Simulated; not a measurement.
# C2H4S2: single points with varied inputs

How do the results and run time of C2H4S2 respond when the settings are drawn wide?

Program: an electronic-structure code, Gaussian basis. Level of theory: the settings change from run to run. These are calculated values, not measurements.

**1. The relaxed structure**

The geometry comes from an earlier relaxation with PBE0-D4 in a triple-zeta def2 set; it is a stationary point, not always the lowest conformer.

SMILES `CSC=S`, 8 atoms, charge 0, spin multiplicity 1.

Atoms are counted from 1 here; the program's logs count them from 0.

Bond lengths: C1–S2 1.801 Å, C1–H5 1.090 Å, C1–H6 1.090 Å, C1–H7 1.090 Å, S2–C3 1.713 Å, C3–S4 1.617 Å, C3–H8 1.093 Å. Angles: S2–C1–H5 111.0°, S2–C1–H6 106.4°, S2–C1–H7 111.0°, H5–C1–H6 108.9°, H5–C1–H7 110.6°, H6–C1–H7 108.9°, C1–S2–C3 102.0°, S2–C3–S4 124.8°, S2–C3–H8 113.5°, S4–C3–H8 121.8°.

**2. SPW92/cc-pVTZ**

File in.yaml:

```yaml
crystal:
  periodic: [false, false, false]
  atoms:
    - {symbol: C, position_ang: [0.228710, 0.875350, 0.844124]}
    - {symbol: S, position_ang: [0.153518, 0.624394, -0.938224]}
    - {symbol: C, position_ang: [-0.242545, -1.038440, -1.048667]}
    - {symbol: S, position_ang: [-0.446314, -1.847185, -2.433443]}
    - {symbol: H, position_ang: [-0.735145, 0.667917, 1.307916]}
    - {symbol: H, position_ang: [0.475218, 1.926042, 0.996767]}
    - {symbol: H, position_ang: [1.009176, 0.260887, 1.291847]}
    - {symbol: H, position_ang: [-0.350518, -1.526164, -0.076119]}
basis:
  gaussian: {orbitals: cc-pVTZ}
hamiltonian: {xc: {name: SPW92}}
output: {forces: true}
```

The run is started by

```console
$ dft run in.yaml --threads 2 --pin off --events-out ev --progress --plain --max-ram 4352MiB
```

Log, shortened:

```text
Functional definition: SPW92
  name "SPW92"
  cite "Dirac, Proc. Camb. Phil. Soc. 26, 376 (1930) doi:10.1017/S0305004100016108"
  cite "Slater, Phys. Rev. 81, 385 (1951) doi:10.1103/PhysRev.81.385"
  cite "Perdew & Wang, Phys. Rev. B 45, 13244 (1992) doi:10.1103/PhysRevB.45.13244"
[...]
1104 factors; their error is unknown
[...]
mean field -23716.63902698 eV, -871.5704085263 hartree, gradient 7.5e-5 eV, S^2 0.000000; 0 other end points of the search recorded, 0 dependent functions left out
[...]
reference -23716.63905786 eV, -871.5704096611 hartree; 24, 24 occupied and 160, 160 virtual orbitals, 1104 factors
Total energy: -23716.63905786 eV, -871.5704096611 hartree
Atom 0 at     0.228710     0.875350     0.844124 Å, force    -0.014713    -0.051664    -0.304410 eV/Å
Atom 1 at     0.153518     0.624394    -0.938224 Å, force    -0.002351    -0.010869     0.024614 eV/Å
Atom 2 at    -0.242545    -1.038440    -1.048667 Å, force     0.053000     0.227194    -0.109214 eV/Å
Atom 3 at    -0.446314    -1.847185    -2.433443 Å, force    -0.024456    -0.094940    -0.234165 eV/Å
Atom 4 at    -0.735145     0.667917     1.307916 Å, force    -0.273173    -0.061366     0.111598 eV/Å
Atom 5 at     0.475218     1.926042     0.996767 Å, force     0.065093     0.277006     0.045169 eV/Å
Atom 6 at     1.009176     0.260887     1.291847 Å, force     0.219491    -0.176257     0.107016 eV/Å
Atom 7 at    -0.350518    -1.526164    -0.076119 Å, force    -0.022890    -0.109103     0.359392 eV/Å
Dipole moment:     0.093268     0.366093     0.742553 e Å
```

It took 1.8 s on 2 threads of Arm Neoverse V1, shared host.

Largest force 0.376 eV/Å, dipole 4.00 D.

**3. SVWN5/def2-TZVPP**

Edit in.yaml of step 2 so:

```diff
@@ -12,4 +12,4 @@
 basis:
-  gaussian: {orbitals: cc-pVTZ}
-hamiltonian: {xc: {name: SPW92}}
+  gaussian: {orbitals: def2-TZVPP}
+hamiltonian: {xc: {name: SVWN5}}
 output: {forces: true}
```

The command is unchanged.

Log, shortened:

```text
Functional definition: SVWN5
  name "SVWN5"
  cite "Dirac, Proc. Camb. Phil. Soc. 26, 376 (1930) doi:10.1017/S0305004100016108"
  cite "Slater, Phys. Rev. 81, 385 (1951) doi:10.1103/PhysRev.81.385"
  cite "Vosko, Wilk & Nusair, Can. J. Phys. 58, 1200 (1980) doi:10.1139/p80-159"
[...]
1164 factors; their error is unknown
[...]
mean field -23716.88136014 eV, -871.5793141054 hartree, gradient 5.2e-5 eV, S^2 0.000000; 0 other end points of the search recorded, 0 dependent functions left out
[...]
reference -23716.88139221 eV, -871.5793152841 hartree; 24, 24 occupied and 178, 178 virtual orbitals, 1164 factors
Total energy: -23716.88139221 eV, -871.5793152841 hartree
Atom 0 at     0.228710     0.875350     0.844124 Å, force    -0.022667    -0.080493    -0.437693 eV/Å
Atom 1 at     0.153518     0.624394    -0.938224 Å, force    -0.039880    -0.173033     0.145566 eV/Å
Atom 2 at    -0.242545    -1.038440    -1.048667 Å, force     0.070892     0.307721    -0.264007 eV/Å
Atom 3 at    -0.446314    -1.847185    -2.433443 Å, force     0.002143     0.010973    -0.061100 eV/Å
Atom 4 at    -0.735145     0.667917     1.307916 Å, force    -0.266241    -0.058908     0.110332 eV/Å
Atom 5 at     0.475218     1.926042     0.996767 Å, force     0.064554     0.274788     0.042070 eV/Å
Atom 6 at     1.009176     0.260887     1.291847 Å, force     0.214305    -0.171020     0.105877 eV/Å
Atom 7 at    -0.350518    -1.526164    -0.076119 Å, force    -0.023106    -0.110026     0.358955 eV/Å
Dipole moment:     0.093241     0.366150     0.738297 e Å
```

Wall time 2 s (2 threads of Arm Neoverse V1, shared host).

Largest force 0.446 eV/Å, dipole 3.98 D.

**4. B2PLYP/def2-TZVP**

This run has atoms shaken by 0.15 Å, high accuracy.

File in.yaml:

```yaml
crystal:
  periodic: [false, false, false]
  atoms:
    - {symbol: C, position_ang: [0.313092, 0.902679, 0.948398]}
    - {symbol: S, position_ang: [0.358651, 0.554794, -0.965951]}
    - {symbol: C, position_ang: [-0.108660, -0.907280, -1.418953]}
    - {symbol: S, position_ang: [-0.249784, -1.810152, -2.305922]}
    - {symbol: H, position_ang: [-0.707172, 0.630759, 1.389412]}
    - {symbol: H, position_ang: [0.604814, 1.995928, 1.305735]}
    - {symbol: H, position_ang: [1.292930, -0.085778, 1.478497]}
    - {symbol: H, position_ang: [-0.429798, -1.623541, 0.145324]}
basis:
  gaussian: {orbitals: def2-TZVP}
hamiltonian: {xc: {name: B2PLYP}}
accuracy: high
```

The command is unchanged.

Log, shortened:

```text
Functional definition: B2PLYP
  name "B2PLYP"
  cite "Grimme, J. Chem. Phys. 124, 034108 (2006) doi:10.1063/1.2148954"
  cite "Becke, Phys. Rev. A 38, 3098 (1988) doi:10.1103/PhysRevA.38.3098"
  cite "Lee, Yang & Parr, Phys. Rev. B 37, 785 (1988) doi:10.1103/PhysRevB.37.785"
[...]
2844 factors; integrals over basis functions are off by at most 8.0e-9 eV
[...]
mean field -23786.94733591 eV, -874.1541912227 hartree, gradient 2.7e-8 eV, S^2 0.000000; 0 other end points of the search recorded, 0 dependent functions left out; unrestricted orbitals would lower it
12 core orbitals not correlated: weight in the atoms' cores, before any rotation towards them, 1.000 or more for the frozen orbitals, at most 0.000 for the correlated occupied ones
reference -23786.94736159 eV, -874.1541921664 hartree; 12, 12 occupied and 136, 136 virtual orbitals, 2844 factors
second order -23.33479793 eV of doubles, -0.00000000 eV of singles
Total energy: -23793.24775703 eV, -874.3857274284 hartree
```

It took 14 s on 2 threads of Arm Neoverse V1, shared host; peak memory 0.68 GiB.

**5. B2GP-PLYP/def2-SVP**

File in.yaml:

```yaml
crystal:
  periodic: [false, false, false]
  atoms:
    - {symbol: C, position_ang: [0.228710, 0.875350, 0.844124]}
    - {symbol: S, position_ang: [0.153518, 0.624394, -0.938224]}
    - {symbol: C, position_ang: [-0.242545, -1.038440, -1.048667]}
    - {symbol: S, position_ang: [-0.446314, -1.847185, -2.433443]}
    - {symbol: H, position_ang: [-0.735145, 0.667917, 1.307916]}
    - {symbol: H, position_ang: [0.475218, 1.926042, 0.996767]}
    - {symbol: H, position_ang: [1.009176, 0.260887, 1.291847]}
    - {symbol: H, position_ang: [-0.350518, -1.526164, -0.076119]}
basis:
  gaussian: {orbitals: def2-SVP}
hamiltonian: {xc: {name: B2GP-PLYP}}
output: {forces: true}
```

Same command.

Log, shortened:

```text
Functional definition: B2GP-PLYP
  name "B2GP-PLYP"
  cite "Karton, Tarnopolsky, Lamère, Schatz & Martin, J. Phys. Chem. A 112, 12868 (2008) doi:10.1021/jp801805p"
  cite "Becke, Phys. Rev. A 38, 3098 (1988) doi:10.1103/PhysRevA.38.3098"
  cite "Lee, Yang & Parr, Phys. Rev. B 37, 785 (1988) doi:10.1103/PhysRevB.37.785"
[...]
823 factors; integrals over basis functions are off by at most 1.2e-3 eV
[...]
mean field -23781.37665018 eV, -873.9494722980 hartree, gradient 3.2e-6 eV, S^2 0.000000; 0 other end points of the search recorded, 0 dependent functions left out
12 core orbitals not correlated: weight in the atoms' cores, before any rotation towards them, 1.000 or more for the frozen orbitals, at most 0.000 for the correlated occupied ones
reference -23781.37675300 eV, -873.9494760766 hartree; 12, 12 occupied and 60, 60 virtual orbitals, 823 factors
second order -17.19653432 eV of doubles, -0.00000000 eV of singles
[...]
Total energy: -23787.56750535 eV, -874.1769820294 hartree
Atom 0 at     0.228710     0.875350     0.844124 Å, force    -0.000091    -0.000821     0.016168 eV/Å
Atom 1 at     0.153518     0.624394    -0.938224 Å, force     0.119512     0.513631    -0.263498 eV/Å
Atom 2 at    -0.242545    -1.038440    -1.048667 Å, force    -0.036245    -0.155530     0.087626 eV/Å
Atom 3 at    -0.446314    -1.847185    -2.433443 Å, force    -0.062458    -0.250048    -0.375451 eV/Å
Atom 4 at    -0.735145     0.667917     1.307916 Å, force    -0.173391    -0.038911     0.124442 eV/Å
Atom 5 at     0.475218     1.926042     0.996767 Å, force     0.042339     0.179041     0.045173 eV/Å
Atom 6 at     1.009176     0.260887     1.291847 Å, force     0.140244    -0.112421     0.121531 eV/Å
Atom 7 at    -0.350518    -1.526164    -0.076119 Å, force    -0.029909    -0.134942     0.244009 eV/Å
Dipole moment:     0.077648     0.302030     0.697402 e Å
```

It took 4.1 s on 2 threads of Arm Neoverse V1, shared host.

Largest force 0.590 eV/Å, dipole 3.67 D.

**6. B97/def2-mTZVP**

Options: density fitting with cc-pVTZ-jkfit, a point charge of 1.00 e beside it, high accuracy.

Edit in.yaml of step 5 so:

```diff
@@ -12,4 +12,5 @@
 basis:
-  gaussian: {orbitals: def2-SVP}
-hamiltonian: {xc: {name: B2GP-PLYP}}
+  gaussian: {orbitals: def2-mTZVP, fitting: {mean_field: cc-pVTZ-jkfit}, point_charges: [{charge: 1.00, position_ang: [4.027, 0.562, 0.548]}]}
+hamiltonian: {xc: {name: B97}}
+accuracy: high
 output: {forces: true}
```

The command is unchanged.

Log, shortened:

```text
Functional definition: B97
  name "B97"
  cite "Becke, J. Chem. Phys. 107, 8554 (1997) doi:10.1063/1.475007"
[...]
      + integral(e_c_pw_opposite_spin*poly(b97_u_opposite, cos0, cos1, cos2))
520 factors; integrals over basis functions are off by at most 1.6e-1 eV
[...]
mean field -23806.67766997 eV, -874.8792676257 hartree, gradient 6.6e-8 eV, S^2 0.000000; 0 other end points of the search recorded, 0 dependent functions left out
[...]
reference -23806.67767200 eV, -874.8792677002 hartree; 24, 24 occupied and 70, 70 virtual orbitals, 520 factors
Total energy: -23806.67767200 eV, -874.8792677002 hartree
Atom 0 at     0.228710     0.875350     0.844124 Å, force    -0.027340     0.221301     0.394063 eV/Å
Atom 1 at     0.153518     0.624394    -0.938224 Å, force     0.363001     1.083766    -0.707148 eV/Å
Atom 2 at    -0.242545    -1.038440    -1.048667 Å, force    -0.130983    -0.883921     0.314060 eV/Å
Atom 3 at    -0.446314    -1.847185    -2.433443 Å, force    -0.051610    -0.285566    -0.467656 eV/Å
Atom 4 at    -0.735145     0.667917     1.307916 Å, force     0.076080    -0.006315     0.159133 eV/Å
Atom 5 at     0.475218     1.926042     0.996767 Å, force    -0.084618     0.087415     0.087297 eV/Å
Atom 6 at     1.009176     0.260887     1.291847 Å, force    -0.021390    -0.168643     0.277319 eV/Å
Atom 7 at    -0.350518    -1.526164    -0.076119 Å, force    -0.083722    -0.041249     0.049588 eV/Å
Dipole moment:    -0.195987     0.185130     0.561728 e Å
```

It took 11 s on 2 threads of Arm Neoverse V1, shared host.

Largest force 1.344 eV/Å, dipole 2.99 D.

**7. BHLYP/def2-SVPD**

Options: finite nuclei, high accuracy.

Edit in.yaml of step 6 so:

```diff
@@ -12,4 +12,4 @@
 basis:
-  gaussian: {orbitals: def2-mTZVP, fitting: {mean_field: cc-pVTZ-jkfit}, point_charges: [{charge: 1.00, position_ang: [4.027, 0.562, 0.548]}]}
-hamiltonian: {xc: {name: B97}}
+  gaussian: {orbitals: def2-SVPD, nuclear_model: gaussian}
+hamiltonian: {xc: {name: BHLYP}}
 accuracy: high
```

Launched as before.

Log, shortened:

```text
Functional definition: BHLYP
  name "BHLYP"
  cite "Becke, J. Chem. Phys. 98, 1372 (1993) doi:10.1063/1.464304"
  cite "Becke, Phys. Rev. A 38, 3098 (1988) doi:10.1103/PhysRevA.38.3098"
  cite "Lee, Yang & Parr, Phys. Rev. B 37, 785 (1988) doi:10.1103/PhysRevB.37.785"
[...]
2460 factors; integrals over basis functions are off by at most 3.9e-9 eV
[...]
mean field -23799.73607759 eV, -874.6241688111 hartree, gradient 7.2e-8 eV, S^2 0.000000; 0 other end points of the search recorded, 0 dependent functions left out
[...]
reference -23799.73610442 eV, -874.6241697970 hartree; 24, 24 occupied and 102, 102 virtual orbitals, 2460 factors
Total energy: -23799.73610442 eV, -874.6241697970 hartree
Atom 0 at     0.228710     0.875350     0.844124 Å, force     0.013176     0.049740     0.153168 eV/Å
Atom 1 at     0.153518     0.624394    -0.938224 Å, force     0.056520     0.244677    -0.161860 eV/Å
Atom 2 at    -0.242545    -1.038440    -1.048667 Å, force    -0.033278    -0.142110     0.071311 eV/Å
Atom 3 at    -0.446314    -1.847185    -2.433443 Å, force    -0.022485    -0.093631    -0.044483 eV/Å
Atom 4 at    -0.735145     0.667917     1.307916 Å, force     0.014826     0.006112     0.019464 eV/Å
Atom 5 at     0.475218     1.926042     0.996767 Å, force    -0.008329    -0.036199     0.009488 eV/Å
Atom 6 at     1.009176     0.260887     1.291847 Å, force    -0.010529     0.011488     0.019493 eV/Å
Atom 7 at    -0.350518    -1.526164    -0.076119 Å, force    -0.009901    -0.040077    -0.066580 eV/Å
Dipole moment:     0.090888     0.354694     0.780042 e Å
```

It took 10 s on 2 threads of Arm Neoverse V1, shared host; peak memory 0.54 GiB.

Largest force 0.299 eV/Å, dipole 4.14 D.

**8. B3LYP/6-31G***

This run has multiplicity 3, atoms shaken by 0.15 Å, density fitting with cc-pVTZ-jkfit, high accuracy.

File in.yaml:

```yaml
crystal:
  periodic: [false, false, false]
  atoms:
    - {symbol: C, position_ang: [0.390439, 0.963661, 0.886087]}
    - {symbol: S, position_ang: [0.140171, 0.719223, -0.885715]}
    - {symbol: C, position_ang: [-0.131841, -0.775818, -1.040383]}
    - {symbol: S, position_ang: [-0.498898, -2.226040, -2.250022]}
    - {symbol: H, position_ang: [-1.105997, 0.669554, 1.313082]}
    - {symbol: H, position_ang: [0.470499, 2.060358, 1.037682]}
    - {symbol: H, position_ang: [1.131631, 0.086285, 1.129395]}
    - {symbol: H, position_ang: [-0.197432, -1.640307, -0.095287]}
basis:
  gaussian: {orbitals: "6-31G*", fitting: {mean_field: cc-pVTZ-jkfit}}
magnetization: {spin_polarized: true, initial_magnetization: 2}
hamiltonian: {xc: {name: B3LYP}}
accuracy: high
output: {forces: true}
```

The command is unchanged.

Log, shortened:

```text
Functional definition: B3LYP
  name "B3LYP"
  cite "Stephens, Devlin, Chabalowski & Frisch, J. Phys. Chem. 98, 11623 (1994) doi:10.1021/j100096a001"
  cite "Becke, Phys. Rev. A 38, 3098 (1988) doi:10.1103/PhysRevA.38.3098"
  cite "Lee, Yang & Parr, Phys. Rev. B 37, 785 (1988) doi:10.1103/PhysRevB.37.785"
  cite "Vosko, Wilk & Nusair, Can. J. Phys. 58, 1200 (1980) doi:10.1139/p80-159"
[...]
520 factors; integrals over basis functions are off by at most 1.8e-1 eV
[...]
mean field -23803.09577527 eV, -874.7476354234 hartree, gradient 8.6e-8 eV, S^2 2.009002; 2 other end points of the search recorded, 0 dependent functions left out
[...]
reference -23803.09581271 eV, -874.7476367992 hartree; 25, 23 occupied and 51, 53 virtual orbitals, 520 factors
Total energy: -23803.09581271 eV, -874.7476367992 hartree
Atom 0 at     0.390439     0.963661     0.886087 Å, force    -3.702993    -2.376524    -0.079472 eV/Å
Atom 1 at     0.140171     0.719223    -0.885715 Å, force     1.565027     7.877583    -0.769241 eV/Å
Atom 2 at    -0.131841    -0.775818    -1.040383 Å, force    -2.210100   -12.821572     1.013648 eV/Å
Atom 3 at    -0.498898    -2.226040    -2.250022 Å, force     0.574719     2.581924     0.926423 eV/Å
Atom 4 at    -1.105997     0.669554     1.313082 Å, force     4.176568     0.506955    -0.257168 eV/Å
Atom 5 at     0.470499     2.060358     1.037682 Å, force     0.690793    -1.000653     0.392956 eV/Å
Atom 6 at     1.131631     0.086285     1.129395 Å, force    -1.391283     2.325266     0.724826 eV/Å
Atom 7 at    -0.197432    -1.640307    -0.095287 Å, force     0.297269     2.907021    -1.951972 eV/Å
Dipole moment:     0.142270     0.201736     0.416224 e Å
```

It took 6.5 s on 2 threads of Arm Neoverse V1, shared host.

Largest force 13.050 eV/Å, dipole 2.32 D, ⟨S²⟩ 2.009.

**9. PBE-QIDH/aug-cc-pVTZ**

Set apart from the defaults: coordinates scaled by 0.92, high accuracy.

File in.yaml:

```yaml
crystal:
  periodic: [false, false, false]
  atoms:
    - {symbol: C, position_ang: [0.210414, 0.805322, 0.776594]}
    - {symbol: S, position_ang: [0.141236, 0.574442, -0.863167]}
    - {symbol: C, position_ang: [-0.223141, -0.955365, -0.964773]}
    - {symbol: S, position_ang: [-0.410609, -1.699410, -2.238768]}
    - {symbol: H, position_ang: [-0.676334, 0.614484, 1.203283]}
    - {symbol: H, position_ang: [0.437200, 1.771959, 0.917026]}
    - {symbol: H, position_ang: [0.928442, 0.240016, 1.188499]}
    - {symbol: H, position_ang: [-0.322477, -1.404071, -0.070029]}
basis:
  gaussian: {orbitals: aug-cc-pVTZ}
hamiltonian: {xc: {name: PBE-QIDH}}
accuracy: high
output: {forces: true}
```

The command is unchanged.

Log, shortened:

```text
Functional definition: PBE-QIDH
  name "PBE-QIDH"
  cite "Brémond, Sancho-García, Pérez-Jiménez & Adamo, J. Chem. Phys. 141, 031101 (2014) doi:10.1063/1.4890314"
  cite "Perdew, Burke & Ernzerhof, Phys. Rev. Lett. 77, 3865 (1996) doi:10.1103/PhysRevLett.77.3865"
[...]
4145 factors; integrals over basis functions are off by at most 3.4e-9 eV
[...]
mean field -23787.27971976 eV, -874.1664061038 hartree, gradient 4.6e-8 eV, S^2 0.000000; 0 other end points of the search recorded, 0 dependent functions left out
12 core orbitals not correlated: weight in the atoms' cores, before any rotation towards them, 1.000 or more for the frozen orbitals, at most 0.000 for the correlated occupied ones
reference -23787.27972157 eV, -874.1664061703 hartree; 12, 12 occupied and 260, 260 virtual orbitals, 4145 factors
second order -21.37499911 eV of doubles, -0.00000000 eV of singles
[...]
Total energy: -23794.40472127 eV, -874.4282450799 hartree
Atom 0 at     0.210414     0.805322     0.776594 Å, force     0.024751     0.082423     0.394579 eV/Å
Atom 1 at     0.141236     0.574442    -0.863167 Å, force     1.119241     4.846775    -3.643248 eV/Å
Atom 2 at    -0.223141    -0.955365    -0.964773 Å, force     0.134700     0.456752     3.032228 eV/Å
Atom 3 at    -0.410609    -1.699410    -2.238768 Å, force    -1.143350    -4.556093    -7.266157 eV/Å
Atom 4 at    -0.676334     0.614484     1.203283 Å, force    -3.195076    -0.634761     1.727944 eV/Å
Atom 5 at     0.437200     1.771959     0.917026 Å, force     0.826050     3.509272     0.767130 eV/Å
Atom 6 at     0.928442     0.240016     1.188499 Å, force     2.613714    -1.990809     1.674805 eV/Å
Atom 7 at    -0.322477    -1.404071    -0.070029 Å, force    -0.380031    -1.713559     3.312719 eV/Å
Dipole moment:     0.089827     0.351079     0.754942 e Å
```

It took 2.2 min on 2 threads of Arm Neoverse V1, shared host; peak memory 2.3 GiB.

Largest force 8.652 eV/Å, dipole 4.02 D.

**10. PBE0-DH/cc-pVTZ**

Options: atoms shaken by 0.03 Å, density fitting with def2-universal-jkfit.

File in.yaml:

```yaml
crystal:
  periodic: [false, false, false]
  atoms:
    - {symbol: C, position_ang: [0.215184, 0.854197, 0.819298]}
    - {symbol: S, position_ang: [0.143405, 0.652934, -0.860290]}
    - {symbol: C, position_ang: [-0.212300, -1.077502, -1.020352]}
    - {symbol: S, position_ang: [-0.419242, -1.840524, -2.443681]}
    - {symbol: H, position_ang: [-0.726138, 0.686804, 1.299420]}
    - {symbol: H, position_ang: [0.542707, 1.937158, 1.057019]}
    - {symbol: H, position_ang: [0.993350, 0.276447, 1.329700]}
    - {symbol: H, position_ang: [-0.349326, -1.558732, -0.084854]}
basis:
  gaussian: {orbitals: cc-pVTZ, fitting: {mean_field: def2-universal-jkfit}}
hamiltonian: {xc: {name: PBE0-DH}}
```

Same command.

Log, shortened:

```text
Functional definition: PBE0-DH
  name "PBE0-DH"
  cite "Brémond & Adamo, J. Chem. Phys. 135, 024106 (2011) doi:10.1063/1.3604569"
  cite "Perdew, Burke & Ernzerhof, Phys. Rev. Lett. 77, 3865 (1996) doi:10.1103/PhysRevLett.77.3865"
[...]
478 factors; integrals over basis functions are off by at most 1.0e0 eV
[...]
mean field -23796.80397989 eV, -874.5164162077 hartree, gradient 8.5e-6 eV, S^2 0.000000; 0 other end points of the search recorded, 0 dependent functions left out
12 core orbitals not correlated: weight in the atoms' cores, before any rotation towards them, 1.000 or more for the frozen orbitals, at most 0.000 for the correlated occupied ones
reference -23796.80399631 eV, -874.5164168112 hartree; 12, 12 occupied and 160, 160 virtual orbitals, 478 factors
second order -23.39895340 eV of doubles, -0.00000000 eV of singles
Total energy: -23799.72886548 eV, -874.6239037708 hartree
```

It took 3.7 s on 2 threads of Arm Neoverse V1, shared host.

**11. All runs side by side**

| level | charge | multiplicity | geometry | functions | energy (eV) | time |
| --- | --- | --- | --- | --- | --- | --- |
| SPW92/cc-pVTZ | 0 | 1 | relaxed | 184 | -23716.639 | 1.8 s |
| SVWN5/def2-TZVPP | 0 | 1 | relaxed | 202 | -23716.881 | 2 s |
| B2PLYP/def2-TZVP | 0 | 1 | shaken | 160 | -23793.248 | 14 s |
| B2GP-PLYP/def2-SVP | 0 | 1 | relaxed | 84 | -23787.568 | 4.1 s |
| B97/def2-mTZVP | 0 | 1 | relaxed, point charge | 94 | -23806.678 | 11 s |
| BHLYP/def2-SVPD | 0 | 1 | relaxed | 126 | -23799.736 | 10 s |
| B3LYP/6-31G* | 0 | 3 | shaken | 76 | -23803.096 | 6.5 s |
| PBE-QIDH/aug-cc-pVTZ | 0 | 1 | scaled | 284 | -23794.405 | 2.2 min |
| PBE0-DH/cc-pVTZ | 0 | 1 | shaken | 184 | -23799.729 | 3.7 s |

**12. Summary of results**

| quantity | value |
| --- | --- |
| runs | 9 |
| quickest | SPW92/cc-pVTZ, 1.8 s |
| slowest | PBE-QIDH/aug-cc-pVTZ, 2.2 min |
| spread of total energies, same state and geometry | 83.1 eV |
| dipole, same state and geometry | 3.67 to 4.14 D |

What this shows: PBE-QIDH/aug-cc-pVTZ took 72 times as long as SPW92/cc-pVTZ. The jobs differ in tasks and options as well as level. The totals spread over 83 eV; they can't be compared across methods or bases. At the PBE0-D4/def2-TZVP geometry and in the same state, runs without warnings or point charges leave forces up to 0.59 eV/Å (B2GP-PLYP/def2-SVP), against 8.7 eV/Å where the atoms were moved. At that geometry and state the dipole changes by 13 % between the lowest and highest value.
